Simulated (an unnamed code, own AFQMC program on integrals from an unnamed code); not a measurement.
# CN (doublet): AFQMC on the coupled-cluster ladder at distance N1–C2 = 2.572 Å, 6-31G

Aim: compute CN (doublet) with auxiliary-field quantum Monte Carlo on the same integrals as coupled cluster, and set the energies side by side.

Computed with the unnamed code, Gaussian basis, and an in-house AFQMC program on its integrals; all values are calculated. Level: 6-31G, frozen cores.

The runs, in order: Full CI; PBE (unrestricted); r2SCAN (unrestricted); PBE0 (unrestricted); B3LYP (unrestricted); wB97M-V (unrestricted); B2PLYP (unrestricted); CCSD(T) on UHF; Full CI in the symmetry of the determinant; Full CI; Full CI (quartet); CCSDT(Q) on UHF; CCSDTQ on UHF; Phaseless AFQMC, CISD trial on UHF; Phaseless AFQMC, single-determinant trial on UHF; Phaseless AFQMC, single-determinant trial on UHF; CCSD(T) on ROHF; Full CI in the symmetry of the determinant; Full CI; Phaseless AFQMC, single-determinant trial on ROHF; Phaseless AFQMC, single-determinant trial on ROHF; Phaseless AFQMC, CISD trial on ROHF.

10 further runs of the same task are left out: 2 for a known fault of the program, 8 that didn't finish.

## 1. The geometry

The geometry derives from a PBE0/def2-TZVP stationary point (not a proven minimum). One bond is set to the value named and the two fragments are kept rigid.

2 atoms, charge 0, spin multiplicity 2.

Atoms are counted from 1 here; the program's logs count them from 0.

No contacts short enough for the rule that draws bonds.

## 2. Full CI

Input file in.yaml:

```yaml
crystal:
  periodic: [false, false, false]
  atoms:
    - {symbol: N, position_ang: [0.000000, 0.000000, 0.000000]}
    - {symbol: C, position_ang: [0.000000, 0.000000, 2.572000]}
basis:
  gaussian: {orbitals: 6-31G}
magnetization: {spin_polarized: false, initial_magnetization: 1}
correlation: {method: fci, electrons: outside_noble_gas}
```

Run with:

```console
> dft run in.yaml --threads 1 --pin off --events-out ev --progress --plain --max-ram 16896MiB --backend cuda --devices 0, --max-vram 18GiB
```

Standard output, cut to the lines that bear on the results:

```text
Functional definition: HF
  name "HF"
  cite "Fock, Z. Phys. 61, 126 (1930) doi:10.1007/BF01340294"
  parent pbe
[...]
399 factors; integrals over basis functions are off by at most 2.3e-8 eV
[...]
mean field -2499.29694364 eV, -91.8474685945 hartree, gradient 8.0e-7 eV, S^2 0.750000; 23 other end points of the search recorded, 0 dependent functions left out
[...]
determinant -2499.29694364 eV, -91.8474685945 hartree, with singles and doubles -2502.76463322 eV, -91.9749038361 hartree
determinant -2498.91601664 eV, -91.8334697854 hartree, with singles and doubles -2502.32752341 eV, -91.9588403467 hartree
[...]
determinant -2498.31384904 eV, -91.8113405342 hartree, with singles and doubles -2504.10341430 eV, -92.0241031334 hartree
unrestricted determinant -2505.09793024 eV, -92.0606509198 hartree, S^2 2.7525
2 core orbitals not correlated: weight in the atoms' cores, before any rotation towards them, 1.000 or more for the frozen orbitals, at most 0.000 for the correlated occupied ones
reference -2499.29694364 eV, -91.8474685945 hartree; 5, 4 occupied and 11, 12 virtual orbitals, 399 factors
state -2507.26989956 eV, -92.1404693204 hartree
2 core orbitals not correlated: weight in the atoms' cores, before any rotation towards them, 1.000 or more for the frozen orbitals, at most 0.000 for the correlated occupied ones
state -2507.26975201 eV, -92.1404638977 hartree
Total energy: -2507.26989956 eV, -92.1404693204 hartree
```

Run time: 73 s. Hardware: 1 × NVIDIA H100 80GB HBM3 with 1 thread of AMD EPYC 7R13 (Zen 3), shared host; peak host memory 1.5 GiB.

From the report: 1,987,440 determinants, symmetry B1.

## 3. PBE (unrestricted)

Input file in.yaml:

```yaml
crystal:
  periodic: [false, false, false]
  atoms:
    - {symbol: N, position_ang: [0.000000, 0.000000, 0.000000]}
    - {symbol: C, position_ang: [0.000000, 0.000000, 2.572000]}
basis:
  gaussian: {orbitals: 6-31G}
magnetization: {spin_polarized: true, initial_magnetization: 1}
hamiltonian: {xc: {name: PBE}}
output: {orbitals: {seedname: orbitals}}
```

Run with:

```console
> dft run in.yaml --threads 1 --pin off --events-out ev --progress --plain --max-ram 5632MiB --backend cpu
```

Standard output, cut to the lines that bear on the results:

```text
Functional definition: PBE
  name "PBE"
  cite "Perdew, Burke & Ernzerhof, Phys. Rev. Lett. 77, 3865 (1996) doi:10.1103/PhysRevLett.77.3865"
  parent pbe
[...]
259 factors; integrals over basis functions are off by at most 2.1e-4 eV
[...]
mean field -2511.86909484 eV, -92.3094866293 hartree, gradient 9.2e-6 eV, S^2 2.322332; 7 other end points of the search recorded, 0 dependent functions left out
reference -2511.86911138 eV, -92.3094872373 hartree; 7, 6 occupied and 11, 12 virtual orbitals, 259 factors
Total energy: -2511.86911138 eV, -92.3094872373 hartree
```

Wall time 0.63 s (1 thread of AMD EPYC 7R13 (Zen 3), shared host); peak memory 1.5 GiB.

From the report: ⟨S²⟩ of the determinant 2.322 (pure doublet: 0.75). The determinant is far from a pure spin state, so its energy mixes those of several spin states (harmless only where they are near-degenerate, as at dissociation).

## 4. r2SCAN (unrestricted)

Edit in.yaml of step 3 so:

```diff
@@ -8,3 +8,2 @@
 magnetization: {spin_polarized: true, initial_magnetization: 1}
-hamiltonian: {xc: {name: PBE}}
-output: {orbitals: {seedname: orbitals}}
+hamiltonian: {xc: {name: r2SCAN}}
```

Same command.

Standard output, cut to the lines that bear on the results:

```text
Functional definition: r2SCAN
  name "r2SCAN"
  cite "Furness, Kaplan, Ning, Perdew & Sun, J. Phys. Chem. Lett. 11, 8208 (2020) doi:10.1021/acs.jpclett.0c02405"
  cite "Furness, Kaplan, Ning, Perdew & Sun, J. Phys. Chem. Lett. 11, 9248 (2020) doi:10.1021/acs.jpclett.0c03077"
  parent r2scan
[...]
259 factors; integrals over basis functions are off by at most 2.1e-4 eV
[...]
mean field -2514.02368510 eV, -92.3886663609 hartree, gradient 9.0e-7 eV, S^2 2.488401; 7 other end points of the search recorded, 0 dependent functions left out
reference -2514.02368916 eV, -92.3886665102 hartree; 7, 6 occupied and 11, 12 virtual orbitals, 259 factors
Total energy: -2514.02368916 eV, -92.3886665102 hartree
```

Run time: 1.7 s. Hardware: 1 thread of AMD EPYC 7R13 (Zen 3), shared host; peak memory 1.5 GiB.

From the report: ⟨S²⟩ of the determinant 2.488 (pure doublet: 0.75). The determinant is far from a pure spin state, so its energy mixes those of several spin states (harmless only where they are near-degenerate, as at dissociation).

## 5. PBE0 (unrestricted)

Edit in.yaml of step 4 so:

```diff
@@ -8,2 +8,3 @@
 magnetization: {spin_polarized: true, initial_magnetization: 1}
-hamiltonian: {xc: {name: r2SCAN}}
+hamiltonian: {xc: {name: PBE0}}
+output: {orbitals: {seedname: orbitals}}
```

Same command.

Standard output, cut to the lines that bear on the results:

```text
Functional definition: PBE0
  name "PBE0"
  cite "Adamo & Barone, J. Chem. Phys. 110, 6158 (1999) doi:10.1063/1.478522"
  cite "Perdew, Burke & Ernzerhof, Phys. Rev. Lett. 77, 3865 (1996) doi:10.1103/PhysRevLett.77.3865"
  parent pbe
[...]
259 factors; integrals over basis functions are off by at most 2.1e-4 eV
[...]
mean field -2512.29723542 eV, -92.3252205055 hartree, gradient 9.1e-6 eV, S^2 2.528359; 2 other end points of the search recorded, 0 dependent functions left out
reference -2512.29724808 eV, -92.3252209708 hartree; 7, 6 occupied and 11, 12 virtual orbitals, 259 factors
Total energy: -2512.29724808 eV, -92.3252209708 hartree
```

It took 0.4 s on 1 thread of AMD EPYC 7R13 (Zen 3), shared host; peak memory 1.5 GiB.

From the report: ⟨S²⟩ of the determinant 2.528 (pure doublet: 0.75). The determinant is far from a pure spin state, so its energy mixes those of several spin states (harmless only where they are near-degenerate, as at dissociation).

## 6. B3LYP (unrestricted)

Edit in.yaml of step 5 so:

```diff
@@ -8,3 +8,2 @@
 magnetization: {spin_polarized: true, initial_magnetization: 1}
-hamiltonian: {xc: {name: PBE0}}
-output: {orbitals: {seedname: orbitals}}
+hamiltonian: {xc: {name: B3LYP}}
```

Launched as before.

Standard output, cut to the lines that bear on the results:

```text
Functional definition: B3LYP
  name "B3LYP"
  cite "Stephens, Devlin, Chabalowski & Frisch, J. Phys. Chem. 98, 11623 (1994) doi:10.1021/j100096a001"
  cite "Becke, Phys. Rev. A 38, 3098 (1988) doi:10.1103/PhysRevA.38.3098"
  cite "Lee, Yang & Parr, Phys. Rev. B 37, 785 (1988) doi:10.1103/PhysRevB.37.785"
  cite "Vosko, Wilk & Nusair, Can. J. Phys. 58, 1200 (1980) doi:10.1139/p80-159"
[...]
259 factors; integrals over basis functions are off by at most 2.1e-4 eV
[...]
mean field -2515.37424970 eV, -92.4382986945 hartree, gradient 3.6e-6 eV, S^2 2.479964; 2 other end points of the search recorded, 0 dependent functions left out
reference -2515.37439170 eV, -92.4383039131 hartree; 7, 6 occupied and 11, 12 virtual orbitals, 259 factors
Total energy: -2515.37439170 eV, -92.4383039131 hartree
```

Wall time 0.39 s (1 thread of AMD EPYC 7R13 (Zen 3), shared host); peak memory 1.5 GiB.

From the report: ⟨S²⟩ of the determinant 2.480 (pure doublet: 0.75). The determinant is far from a pure spin state, so its energy mixes those of several spin states (harmless only where they are near-degenerate, as at dissociation).

## 7. wB97M-V (unrestricted)

Edit in.yaml of step 6 so:

```diff
@@ -8,2 +8,3 @@
 magnetization: {spin_polarized: true, initial_magnetization: 1}
-hamiltonian: {xc: {name: B3LYP}}
+hamiltonian: {xc: {name: wB97M-V}}
+output: {orbitals: {seedname: orbitals}}
```

Launched as before.

Standard output, cut to the lines that bear on the results:

```text
Functional definition: wB97M-V
  name "wB97M-V"
  cite "Mardirossian & Head-Gordon, J. Chem. Phys. 144, 214110 (2016) doi:10.1063/1.4952647"
  cite "Becke, J. Chem. Phys. 107, 8554 (1997) doi:10.1063/1.475007"
  cite "Vydrov & Van Voorhis, J. Chem. Phys. 133, 244103 (2010) doi:10.1063/1.3521275"
  # Of w^i u^j: cxij and so on, Table III.
[...]
  gx(w, u) = 1 - cx + cx01*u + cx10*w
[...]
259 factors; integrals over basis functions are off by at most 2.1e-4 eV
78 factors; integrals over basis functions are off by at most 3.4e-6 eV
[...]
mean field -2514.63253522 eV, -92.4110411901 hartree, gradient 3.0e-6 eV, S^2 2.557346; 2 other end points of the search recorded, 0 dependent functions left out
reference -2514.63255173 eV, -92.4110417970 hartree; 7, 6 occupied and 11, 12 virtual orbitals, 259 factors
Total energy: -2514.63255173 eV, -92.4110417970 hartree
```

Wall time 1.4 s (1 thread of AMD EPYC 7R13 (Zen 3), shared host); peak memory 1.5 GiB.

From the report: ⟨S²⟩ of the determinant 2.557 (pure doublet: 0.75). The determinant is far from a pure spin state, so its energy mixes those of several spin states (harmless only where they are near-degenerate, as at dissociation).

## 8. B2PLYP (unrestricted)

Edit in.yaml of step 7 so:

```diff
@@ -8,3 +8,3 @@
 magnetization: {spin_polarized: true, initial_magnetization: 1}
-hamiltonian: {xc: {name: wB97M-V}}
-output: {orbitals: {seedname: orbitals}}
+hamiltonian: {xc: {name: B2PLYP}}
+correlation: {electrons: outside_noble_gas}
```

Launched as before.

Standard output, cut to the lines that bear on the results:

```text
Functional definition: B2PLYP
  name "B2PLYP"
  cite "Grimme, J. Chem. Phys. 124, 034108 (2006) doi:10.1063/1.2148954"
  cite "Becke, Phys. Rev. A 38, 3098 (1988) doi:10.1103/PhysRevA.38.3098"
  cite "Lee, Yang & Parr, Phys. Rev. B 37, 785 (1988) doi:10.1103/PhysRevB.37.785"
[...]
259 factors; integrals over basis functions are off by at most 2.1e-4 eV
[...]
mean field -2511.99137255 eV, -92.3139802522 hartree, gradient 5.0e-6 eV, S^2 2.620965; 3 other end points of the search recorded, 0 dependent functions left out
2 core orbitals not correlated: weight in the atoms' cores, before any rotation towards them, 1.000 or more for the frozen orbitals, at most 0.000 for the correlated occupied ones
reference -2511.99146399 eV, -92.3139836125 hartree; 5, 4 occupied and 11, 12 virtual orbitals, 259 factors
second order -1.89250983 eV of doubles, -0.00000000 eV of singles
Total energy: -2512.50244164 eV, -92.3327616949 hartree
```

It took 0.51 s on 1 thread of AMD EPYC 7R13 (Zen 3), shared host; peak memory 1.5 GiB.

From the report: ⟨S²⟩ of the determinant 2.621 (pure doublet: 0.75). The determinant is far from a pure spin state, so its energy mixes those of several spin states (harmless only where they are near-degenerate, as at dissociation).

## 9. CCSD(T) on UHF

Edit in.yaml of step 8 so:

```diff
@@ -8,3 +8,2 @@
 magnetization: {spin_polarized: true, initial_magnetization: 1}
-hamiltonian: {xc: {name: B2PLYP}}
-correlation: {electrons: outside_noble_gas}
+correlation: {method: ccsd_t, electrons: outside_noble_gas, hamiltonian_folder: ham}
```

Run with:

```console
> dft run in.yaml --threads 1 --pin off --events-out ev --progress --plain --max-ram 16896MiB --backend cuda --devices 0, --max-vram 18GiB
```

Standard output, cut to the lines that bear on the results:

```text
Functional definition: HF
  name "HF"
  cite "Fock, Z. Phys. 61, 126 (1930) doi:10.1007/BF01340294"
  parent pbe
[...]
259 factors; integrals over basis functions are off by at most 2.1e-4 eV
[...]
mean field -2505.09790243 eV, -92.0606498979 hartree, gradient 1.4e-6 eV, S^2 2.752453; 21 other end points of the search recorded, 0 dependent functions left out
[...]
reference -2505.06949744 eV, -92.0596060338 hartree; 5, 4 occupied and 11, 12 virtual orbitals, 259 factors
second order -1.43241446 eV of doubles, -0.00000000 eV of singles
cycle   1  -2.08364044 eV  change    2.6e-6 eV  update   6.4e-6
[...]
cycle   8  -2.08361449 eV  change    3.3e-6 eV  update   1.2e-6
perturbative correction -0.03569678 eV, -0.0013118325 hartree
Total energy: -2507.18880871 eV, -92.1374892866 hartree
```

Run time: 31 s. Hardware: 1 × NVIDIA H100 80GB HBM3 with 1 thread of AMD EPYC 7R13 (Zen 3), shared host; peak host memory 1.5 GiB.

From the report: ⟨S²⟩ of the determinant 2.690 (pure doublet: 0.75); correlation -2.1193 eV; T1 0.023; largest double amplitude 0.11. The determinant is far from a pure spin state, so its energy mixes those of several spin states (harmless only where they are near-degenerate, as at dissociation).

This run also writes the integrals to the folder ham.

## 10. Full CI in the symmetry of the determinant

Input file in.yaml:

```yaml
crystal:
  periodic: [false, false, false]
  atoms:
    - {symbol: N, position_ang: [0.000000, 0.000000, 0.000000]}
    - {symbol: C, position_ang: [0.000000, 0.000000, 2.572000]}
basis:
  gaussian: {orbitals: 6-31G, occupation: {up: {"A1": 5, "B1": 1, "B2": 1}, down: {"A1": 5, "B1": 1}}}
magnetization: {spin_polarized: false, initial_magnetization: 1}
correlation: {method: fci, electrons: outside_noble_gas}
```

The command is unchanged.

Standard output, cut to the lines that bear on the results:

```text
Functional definition: HF
  name "HF"
  cite "Fock, Z. Phys. 61, 126 (1930) doi:10.1007/BF01340294"
  parent pbe
[...]
399 factors; integrals over basis functions are off by at most 2.3e-8 eV
[...]
mean field -2499.29694364 eV, -91.8474685945 hartree, gradient 4.2e-6 eV, S^2 0.750000; 0 other end points of the search recorded, 0 dependent functions left out
[...]
unrestricted determinant -2505.09793024 eV, -92.0606509198 hartree, S^2 2.7525
2 core orbitals not correlated: weight in the atoms' cores, before any rotation towards them, 1.000 or more for the frozen orbitals, at most 0.000 for the correlated occupied ones
reference -2499.29694364 eV, -91.8474685945 hartree; 5, 4 occupied and 11, 12 virtual orbitals, 399 factors
state -2507.26989957 eV, -92.1404693205 hartree
Total energy: -2507.26989957 eV, -92.1404693205 hartree
```

Run time: 12 s. Hardware: 1 × NVIDIA H100 80GB HBM3 with 1 thread of AMD EPYC 7R13 (Zen 3), shared host; peak host memory 1.5 GiB.

From the report: 1,987,440 determinants, symmetry B2.

## 11. Full CI

Input file in.yaml:

```yaml
hamiltonian:
  integrals:
    folder: ../ham
correlation: {method: fci}
```

The command is unchanged.

Standard output:

```text
Functional definition: HF
  name "HF"
  cite "Fock, Z. Phys. 61, 126 (1930) doi:10.1007/BF01340294"
  parent pbe
  exchange = exact_x
  correlation = 0
reference -2505.06949744 eV, -92.0596060338 hartree; 5, 4 occupied and 11, 12 virtual orbitals, 259 factors
state -2507.26967413 eV, -92.1404610357 hartree
Total energy: -2507.26967413 eV, -92.1404610357 hartree
```

Run time: 67 s. Hardware: 1 × NVIDIA H100 80GB HBM3 with 1 thread of AMD EPYC 7R13 (Zen 3), shared host; peak host memory 1.5 GiB.

From the report: 1,987,440 determinants.

## 12. Full CI (quartet)

Input file in.yaml:

```yaml
crystal:
  periodic: [false, false, false]
  atoms:
    - {symbol: N, position_ang: [0.000000, 0.000000, 0.000000]}
    - {symbol: C, position_ang: [0.000000, 0.000000, 2.572000]}
basis:
  gaussian: {orbitals: 6-31G}
magnetization: {spin_polarized: false, initial_magnetization: 3}
correlation: {method: fci, electrons: outside_noble_gas}
```

Same command.

Standard output, cut to the lines that bear on the results:

```text
Functional definition: HF
  name "HF"
  cite "Fock, Z. Phys. 61, 126 (1930) doi:10.1007/BF01340294"
  parent pbe
[...]
399 factors; integrals over basis functions are off by at most 2.3e-8 eV
[...]
mean field -2502.58095144 eV, -91.9681536551 hartree, gradient 3.4e-6 eV, S^2 3.750000; 18 other end points of the search recorded, 0 dependent functions left out
[...]
reference -2502.58095144 eV, -91.9681536551 hartree; 6, 3 occupied and 10, 13 virtual orbitals, 399 factors
state -2507.11812188 eV, -92.1348915933 hartree
2 core orbitals not correlated: weight in the atoms' cores, before any rotation towards them, 1.000 or more for the frozen orbitals, at most 0.000 for the correlated occupied ones
state -2507.11786507 eV, -92.1348821559 hartree
Total energy: -2507.11812188 eV, -92.1348915933 hartree
```

Wall time 54 s (1 × NVIDIA H100 80GB HBM3 with 1 thread of AMD EPYC 7R13 (Zen 3), shared host); peak host memory 1.5 GiB.

From the report: 1,120,064 determinants, symmetry A1.

(Part 1 of 3 ends here.)
